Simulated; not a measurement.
We consider zinc-blende AlSb, described by BLYP (PAW).

Settings: plane-wave cutoff 520 eV, 10×10×10 k mesh, Fermi–Dirac smearing 0.01 eV, scalar-relativistic PAW data made under PBE.

The direct gap at Γ against volume; x = 100 ln(V/31.511 Å³). One gap is withheld.

```csv
V (Å³/atom),x,gap (eV)
29.620,-6.19,?
30.250,-4.08,1.188
30.880,-2.02,1.029
31.511,0.00,0.876
32.141,1.98,0.729
32.771,3.92,0.588
33.401,5.82,0.452
```

Q: Fit a straight line to the rows shown, give the volume deformation potential and predict the withheld gap.

A: Means of the 6 rows: x̄ = 0.937, ȳ = 0.8103 eV. Σ(x − x̄)(y − ȳ) = -5.1007 and Σ(x − x̄)² = 68.622, so the slope is -0.0743 eV per unit of x, and dE_g/d ln V = -7.4 eV. At x = -6.19: 0.8103 + (-0.0743) × (-6.19 − (0.937)) = 1.340 eV. The run gives 1.354 eV, 0.014 eV above the line, as the curve bends the same way over all rows.

The measured fundamental gap is indirect, so it is not the Γ gap fitted here and their difference is not BLYP's error: 1.73 eV (zero-point renormalisation of 35 meV (experimental, the table's column) added back, indirect; as tabulated in Miglio et al. (2020), arXiv:2011.12765).

Spin–orbit coupling is not included; it would split the valence-band top at Γ and so lower the gap.
